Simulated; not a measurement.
# BH3S (triplet): PBE, BLYP, r2SCAN over a scan of the distance B1–H4 along a hydrogen transfer, cc-pVDZ

How well do these functionals follow the top wave-function level for BH3S (triplet) over a scan of the distance B1–H4 along a hydrogen transfer?

The runs use an electronic-structure code, Gaussian basis; cc-pVDZ, all electrons in the functionals.

To be run: PBE, BLYP, r2SCAN, at 1.110 Å; 1.194 Å; 1.251 Å; 1.308 Å; 1.366 Å; 1.423 Å; 1.481 Å; 1.538 Å; 1.596 Å.

12 further runs of the same task are left out: 7 for a known fault of the program, 5 that didn't finish.

## 1. The system

The geometry derives from fragments relaxed apart (PBE0/def2-TZVP) and kept rigid, so it is no stationary point. A hydrogen atom is moved between rigid fragments.

5 atoms, charge 0, spin multiplicity 3.

Atoms are counted from 1 here; the program's logs count them from 0.

Bond lengths: B1–H2 1.193 Å, B1–H3 1.193 Å, B1–H4 1.193 Å. Angles: H2–B1–H3 120.0°, H2–B1–H4 120.0°, H3–B1–H4 120.0°.

No dispersion term is added.

The geometry shown and the zero of energy belong to the point 1.194 Å. The yardstick, UCCSDT(Q), and other wave-function levels (R restricted, U unrestricted, valence and pair active spaces) come from earlier runs.

## 2. PBE, 1.110 Å

in.yaml reads:

```yaml
crystal:
  periodic: [false, false, false]
  atoms:
    - {symbol: B, position_ang: [-2.077161, 0.000000, 0.000000]}
    - {symbol: H, position_ang: [-2.673894, 1.033571, 0.000000]}
    - {symbol: H, position_ang: [-2.673894, -1.033571, 0.000000]}
    - {symbol: H, position_ang: [-0.967161, 0.000000, 0.000000]}
    - {symbol: S, position_ang: [0.898839, 0.000000, 0.000000]}
basis:
  gaussian: {orbitals: cc-pVDZ}
magnetization: {spin_polarized: true, initial_magnetization: 2}
hamiltonian: {xc: {name: PBE}}
output: {orbitals: {seedname: orbitals}}
```

Started as:

```
$ dft run in.yaml --threads 1 --pin off --events-out ev --progress --plain --max-ram 2393MiB
```

Standard output, cut to the lines that bear on the results:

```text
Functional definition: PBE
  name "PBE"
  cite "Perdew, Burke & Ernzerhof, Phys. Rev. Lett. 77, 3865 (1996) doi:10.1103/PhysRevLett.77.3865"
  parent pbe
[...]
579 factors; their error is unknown
[...]
mean field -11550.17408509 eV, -424.4610686380 hartree, gradient 1.4e-6 eV, S^2 2.003457; 8 other end points of the search recorded, 0 dependent functions left out
reference -11550.17411466 eV, -424.4610697244 hartree; 13, 11 occupied and 34, 36 virtual orbitals, 579 factors
Total energy: -11550.17411466 eV, -424.4610697244 hartree
```

Wall time 3.3 s (1 thread of Intel Xeon Platinum 8488C, shared host).

From the report: ⟨S²⟩ of the determinant 2.003 (pure triplet: 2.00).

## 3. PBE, 1.194 Å

in.yaml reads:

```yaml
crystal:
  periodic: [false, false, false]
  atoms:
    - {symbol: B, position_ang: [-2.078994, 0.000000, 0.000000]}
    - {symbol: H, position_ang: [-2.675727, 1.033571, 0.000000]}
    - {symbol: H, position_ang: [-2.675727, -1.033571, 0.000000]}
    - {symbol: H, position_ang: [-0.885528, 0.000000, 0.000000]}
    - {symbol: S, position_ang: [0.897006, 0.000000, 0.000000]}
basis:
  gaussian: {orbitals: cc-pVDZ}
magnetization: {spin_polarized: true, initial_magnetization: 2}
hamiltonian: {xc: {name: PBE}}
output: {orbitals: {seedname: orbitals}}
```

The command is unchanged.

Standard output, cut to the lines that bear on the results:

```text
Functional definition: PBE
  name "PBE"
  cite "Perdew, Burke & Ernzerhof, Phys. Rev. Lett. 77, 3865 (1996) doi:10.1103/PhysRevLett.77.3865"
  parent pbe
[...]
579 factors; their error is unknown
[...]
mean field -11550.33244872 eV, -424.4668883941 hartree, gradient 7.7e-6 eV, S^2 2.003646; 12 other end points of the search recorded, 0 dependent functions left out
reference -11550.33247822 eV, -424.4668894780 hartree; 13, 11 occupied and 34, 36 virtual orbitals, 579 factors
Total energy: -11550.33247822 eV, -424.4668894780 hartree
```

Wall time 4.7 s (1 thread of Intel Xeon Platinum 8488C, shared host).

From the report: ⟨S²⟩ of the determinant 2.004 (pure triplet: 2.00).

## 4. PBE, 1.251 Å

in.yaml reads:

```yaml
crystal:
  periodic: [false, false, false]
  atoms:
    - {symbol: B, position_ang: [-2.080257, 0.000000, 0.000000]}
    - {symbol: H, position_ang: [-2.676990, 1.033571, 0.000000]}
    - {symbol: H, position_ang: [-2.676991, -1.033571, 0.000000]}
    - {symbol: H, position_ang: [-0.829257, 0.000000, 0.000000]}
    - {symbol: S, position_ang: [0.895743, 0.000000, 0.000000]}
basis:
  gaussian: {orbitals: cc-pVDZ}
magnetization: {spin_polarized: true, initial_magnetization: 2}
hamiltonian: {xc: {name: PBE}}
output: {orbitals: {seedname: orbitals}}
```

Launched as before.

Standard output, cut to the lines that bear on the results:

```text
Functional definition: PBE
  name "PBE"
  cite "Perdew, Burke & Ernzerhof, Phys. Rev. Lett. 77, 3865 (1996) doi:10.1103/PhysRevLett.77.3865"
  parent pbe
[...]
579 factors; their error is unknown
[...]
mean field -11550.34663047 eV, -424.4674095635 hartree, gradient 8.8e-6 eV, S^2 2.003783; 12 other end points of the search recorded, 0 dependent functions left out
reference -11550.34665996 eV, -424.4674106473 hartree; 13, 11 occupied and 34, 36 virtual orbitals, 579 factors
Total energy: -11550.34665996 eV, -424.4674106473 hartree
```

Wall time 4.8 s (1 thread of Intel Xeon Platinum 8488C, shared host).

From the report: ⟨S²⟩ of the determinant 2.004 (pure triplet: 2.00).

From 1.194 Å: -0.014 eV.

## 5. PBE, 1.308 Å

in.yaml reads:

```yaml
crystal:
  periodic: [false, false, false]
  atoms:
    - {symbol: B, position_ang: [-2.081509, 0.000000, 0.000000]}
    - {symbol: H, position_ang: [-2.678242, 1.033571, 0.000000]}
    - {symbol: H, position_ang: [-2.678242, -1.033571, 0.000000]}
    - {symbol: H, position_ang: [-0.773509, 0.000000, 0.000000]}
    - {symbol: S, position_ang: [0.894491, 0.000000, 0.000000]}
basis:
  gaussian: {orbitals: cc-pVDZ}
magnetization: {spin_polarized: true, initial_magnetization: 2}
hamiltonian: {xc: {name: PBE}}
output: {orbitals: {seedname: orbitals}}
```

Launched as before.

Standard output, cut to the lines that bear on the results:

```text
Functional definition: PBE
  name "PBE"
  cite "Perdew, Burke & Ernzerhof, Phys. Rev. Lett. 77, 3865 (1996) doi:10.1103/PhysRevLett.77.3865"
  parent pbe
[...]
579 factors; their error is unknown
[...]
mean field -11550.31115655 eV, -424.4661059210 hartree, gradient 6.5e-6 eV, S^2 2.003919; 10 other end points of the search recorded, 0 dependent functions left out
reference -11550.31118608 eV, -424.4661070065 hartree; 13, 11 occupied and 34, 36 virtual orbitals, 579 factors
Total energy: -11550.31118608 eV, -424.4661070065 hartree
```

It took 4.4 s on 1 thread of Intel Xeon Platinum 8488C, shared host.

From the report: ⟨S²⟩ of the determinant 2.004 (pure triplet: 2.00).

From 1.194 Å: +0.021 eV.

## 6. PBE, 1.366 Å

in.yaml reads:

```yaml
crystal:
  periodic: [false, false, false]
  atoms:
    - {symbol: B, position_ang: [-2.082783, 0.000000, 0.000000]}
    - {symbol: H, position_ang: [-2.679516, 1.033571, 0.000000]}
    - {symbol: H, position_ang: [-2.679516, -1.033571, 0.000000]}
    - {symbol: H, position_ang: [-0.716783, 0.000000, 0.000000]}
    - {symbol: S, position_ang: [0.893217, 0.000000, 0.000000]}
basis:
  gaussian: {orbitals: cc-pVDZ}
magnetization: {spin_polarized: true, initial_magnetization: 2}
hamiltonian: {xc: {name: PBE}}
output: {orbitals: {seedname: orbitals}}
```

Same command.

Standard output, cut to the lines that bear on the results:

```text
Functional definition: PBE
  name "PBE"
  cite "Perdew, Burke & Ernzerhof, Phys. Rev. Lett. 77, 3865 (1996) doi:10.1103/PhysRevLett.77.3865"
  parent pbe
[...]
579 factors; their error is unknown
[...]
mean field -11550.24238805 eV, -424.4635787252 hartree, gradient 5.3e-6 eV, S^2 2.004051; 13 other end points of the search recorded, 0 dependent functions left out
reference -11550.24241768 eV, -424.4635798142 hartree; 13, 11 occupied and 34, 36 virtual orbitals, 579 factors
Total energy: -11550.24241768 eV, -424.4635798142 hartree
```

Run time: 5.5 s. Hardware: 1 thread of Intel Xeon Platinum 8488C, shared host.

From the report: ⟨S²⟩ of the determinant 2.004 (pure triplet: 2.00).

From 1.194 Å: +0.090 eV.

## 7. PBE, 1.423 Å

in.yaml reads:

```yaml
crystal:
  periodic: [false, false, false]
  atoms:
    - {symbol: B, position_ang: [-2.084034, 0.000000, 0.000000]}
    - {symbol: H, position_ang: [-2.680768, 1.033571, 0.000000]}
    - {symbol: H, position_ang: [-2.680768, -1.033571, 0.000000]}
    - {symbol: H, position_ang: [-0.661034, 0.000000, 0.000000]}
    - {symbol: S, position_ang: [0.891966, 0.000000, 0.000000]}
basis:
  gaussian: {orbitals: cc-pVDZ}
magnetization: {spin_polarized: true, initial_magnetization: 2}
hamiltonian: {xc: {name: PBE}}
output: {orbitals: {seedname: orbitals}}
```

Launched as before.

Standard output, cut to the lines that bear on the results:

```text
Functional definition: PBE
  name "PBE"
  cite "Perdew, Burke & Ernzerhof, Phys. Rev. Lett. 77, 3865 (1996) doi:10.1103/PhysRevLett.77.3865"
  parent pbe
[...]
579 factors; their error is unknown
[...]
mean field -11550.15503693 eV, -424.4603686307 hartree, gradient 1.7e-6 eV, S^2 2.004162; 13 other end points of the search recorded, 0 dependent functions left out
reference -11550.15506669 eV, -424.4603697245 hartree; 13, 11 occupied and 34, 36 virtual orbitals, 579 factors
Total energy: -11550.15506669 eV, -424.4603697245 hartree
```

It took 5.5 s on 1 thread of Intel Xeon Platinum 8488C, shared host.

From the report: ⟨S²⟩ of the determinant 2.004 (pure triplet: 2.00).

From 1.194 Å: +0.177 eV.

## 8. PBE, 1.481 Å

in.yaml reads:

```yaml
crystal:
  periodic: [false, false, false]
  atoms:
    - {symbol: B, position_ang: [-2.085308, 0.000000, 0.000000]}
    - {symbol: H, position_ang: [-2.682041, 1.033571, 0.000000]}
    - {symbol: H, position_ang: [-2.682041, -1.033571, 0.000000]}
    - {symbol: H, position_ang: [-0.604308, 0.000000, 0.000000]}
    - {symbol: S, position_ang: [0.890692, 0.000000, 0.000000]}
basis:
  gaussian: {orbitals: cc-pVDZ}
magnetization: {spin_polarized: true, initial_magnetization: 2}
hamiltonian: {xc: {name: PBE}}
output: {orbitals: {seedname: orbitals}}
```

Same command.

Standard output, cut to the lines that bear on the results:

```text
Functional definition: PBE
  name "PBE"
  cite "Perdew, Burke & Ernzerhof, Phys. Rev. Lett. 77, 3865 (1996) doi:10.1103/PhysRevLett.77.3865"
  parent pbe
[...]
579 factors; their error is unknown
[...]
mean field -11550.05257668 eV, -424.4566032861 hartree, gradient 2.3e-6 eV, S^2 2.004233; 13 other end points of the search recorded, 0 dependent functions left out
reference -11550.05260660 eV, -424.4566043857 hartree; 13, 11 occupied and 34, 36 virtual orbitals, 579 factors
Total energy: -11550.05260660 eV, -424.4566043857 hartree
```

Run time: 5.5 s. Hardware: 1 thread of Intel Xeon Platinum 8488C, shared host.

From the report: ⟨S²⟩ of the determinant 2.004 (pure triplet: 2.00).

From 1.194 Å: +0.280 eV.

## 9. PBE, 1.538 Å

in.yaml reads:

```yaml
crystal:
  periodic: [false, false, false]
  atoms:
    - {symbol: B, position_ang: [-2.086560, 0.000000, 0.000000]}
    - {symbol: H, position_ang: [-2.683293, 1.033571, 0.000000]}
    - {symbol: H, position_ang: [-2.683293, -1.033571, 0.000000]}
    - {symbol: H, position_ang: [-0.548560, 0.000000, 0.000000]}
    - {symbol: S, position_ang: [0.889440, 0.000000, 0.000000]}
basis:
  gaussian: {orbitals: cc-pVDZ}
magnetization: {spin_polarized: true, initial_magnetization: 2}
hamiltonian: {xc: {name: PBE}}
output: {orbitals: {seedname: orbitals}}
```

Same command.

Standard output, cut to the lines that bear on the results:

```text
Functional definition: PBE
  name "PBE"
  cite "Perdew, Burke & Ernzerhof, Phys. Rev. Lett. 77, 3865 (1996) doi:10.1103/PhysRevLett.77.3865"
  parent pbe
[...]
579 factors; their error is unknown
[...]
mean field -11549.93791387 eV, -424.4523895055 hartree, gradient 2.3e-6 eV, S^2 2.004243; 11 other end points of the search recorded, 0 dependent functions left out
reference -11549.93794395 eV, -424.4523906112 hartree; 13, 11 occupied and 34, 36 virtual orbitals, 579 factors
Total energy: -11549.93794395 eV, -424.4523906112 hartree
```

Run time: 5 s. Hardware: 1 thread of Intel Xeon Platinum 8488C, shared host.

From the report: ⟨S²⟩ of the determinant 2.004 (pure triplet: 2.00).

From 1.194 Å: +0.395 eV.

## 10. PBE, 1.596 Å

in.yaml reads:

```yaml
crystal:
  periodic: [false, false, false]
  atoms:
    - {symbol: B, position_ang: [-2.087833, 0.000000, 0.000000]}
    - {symbol: H, position_ang: [-2.684567, 1.033571, 0.000000]}
    - {symbol: H, position_ang: [-2.684567, -1.033571, 0.000000]}
    - {symbol: H, position_ang: [-0.491833, 0.000000, 0.000000]}
    - {symbol: S, position_ang: [0.888167, 0.000000, 0.000000]}
basis:
  gaussian: {orbitals: cc-pVDZ}
magnetization: {spin_polarized: true, initial_magnetization: 2}
hamiltonian: {xc: {name: PBE}}
output: {orbitals: {seedname: orbitals}}
```

The command is unchanged.

Standard output, cut to the lines that bear on the results:

```text
Functional definition: PBE
  name "PBE"
  cite "Perdew, Burke & Ernzerhof, Phys. Rev. Lett. 77, 3865 (1996) doi:10.1103/PhysRevLett.77.3865"
  parent pbe
[...]
579 factors; their error is unknown
[...]
mean field -11549.79805216 eV, -424.4472496826 hartree, gradient 1.8e-6 eV, S^2 2.004190; 13 other end points of the search recorded, 0 dependent functions left out
reference -11549.79808241 eV, -424.4472507941 hartree; 13, 11 occupied and 34, 36 virtual orbitals, 579 factors
Total energy: -11549.79808241 eV, -424.4472507941 hartree
```

Run time: 5.5 s. Hardware: 1 thread of Intel Xeon Platinum 8488C, shared host.

From the report: ⟨S²⟩ of the determinant 2.004 (pure triplet: 2.00).

From 1.194 Å: +0.534 eV.

## 11. BLYP, 1.110 Å

in.yaml reads:

```yaml
crystal:
  periodic: [false, false, false]
  atoms:
    - {symbol: B, position_ang: [-2.077161, 0.000000, 0.000000]}
    - {symbol: H, position_ang: [-2.673894, 1.033571, 0.000000]}
    - {symbol: H, position_ang: [-2.673894, -1.033571, 0.000000]}
    - {symbol: H, position_ang: [-0.967161, 0.000000, 0.000000]}
    - {symbol: S, position_ang: [0.898839, 0.000000, 0.000000]}
basis:
  gaussian: {orbitals: cc-pVDZ}
magnetization: {spin_polarized: true, initial_magnetization: 2}
hamiltonian: {xc: {name: BLYP}}
```

Launched as before.

Standard output, cut to the lines that bear on the results:

```text
Functional definition: BLYP
  name "BLYP"
  cite "Becke, Phys. Rev. A 38, 3098 (1988) doi:10.1103/PhysRevA.38.3098"
  cite "Lee, Yang & Parr, Phys. Rev. B 37, 785 (1988) doi:10.1103/PhysRevB.37.785"
[...]
579 factors; their error is unknown
[...]
mean field -11555.82823832 eV, -424.6688549364 hartree, gradient 6.0e-6 eV, S^2 2.003143; 9 other end points of the search recorded, 0 dependent functions left out
reference -11555.82852202 eV, -424.6688653625 hartree; 13, 11 occupied and 34, 36 virtual orbitals, 579 factors
Total energy: -11555.82852202 eV, -424.6688653625 hartree
```

Run time: 3.5 s. Hardware: 1 thread of Intel Xeon Platinum 8488C, shared host.

From the report: ⟨S²⟩ of the determinant 2.003 (pure triplet: 2.00).

## 12. BLYP, 1.194 Å

in.yaml reads:

```yaml
crystal:
  periodic: [false, false, false]
  atoms:
    - {symbol: B, position_ang: [-2.078994, 0.000000, 0.000000]}
    - {symbol: H, position_ang: [-2.675727, 1.033571, 0.000000]}
    - {symbol: H, position_ang: [-2.675727, -1.033571, 0.000000]}
    - {symbol: H, position_ang: [-0.885528, 0.000000, 0.000000]}
    - {symbol: S, position_ang: [0.897006, 0.000000, 0.000000]}
basis:
  gaussian: {orbitals: cc-pVDZ}
magnetization: {spin_polarized: true, initial_magnetization: 2}
hamiltonian: {xc: {name: BLYP}}
```

The command is unchanged.

Standard output, cut to the lines that bear on the results:

```text
Functional definition: BLYP
  name "BLYP"
  cite "Becke, Phys. Rev. A 38, 3098 (1988) doi:10.1103/PhysRevA.38.3098"
  cite "Lee, Yang & Parr, Phys. Rev. B 37, 785 (1988) doi:10.1103/PhysRevB.37.785"
[...]
579 factors; their error is unknown
[...]
mean field -11555.96001110 eV, -424.6736974969 hartree, gradient 9.1e-6 eV, S^2 2.003328; 12 other end points of the search recorded, 0 dependent functions left out
reference -11555.96029432 eV, -424.6737079052 hartree; 13, 11 occupied and 34, 36 virtual orbitals, 579 factors
Total energy: -11555.96029432 eV, -424.6737079052 hartree
```

Wall time 4.1 s (1 thread of Intel Xeon Platinum 8488C, shared host).

From the report: ⟨S²⟩ of the determinant 2.003 (pure triplet: 2.00).

(Continued in part 2 of 3.)
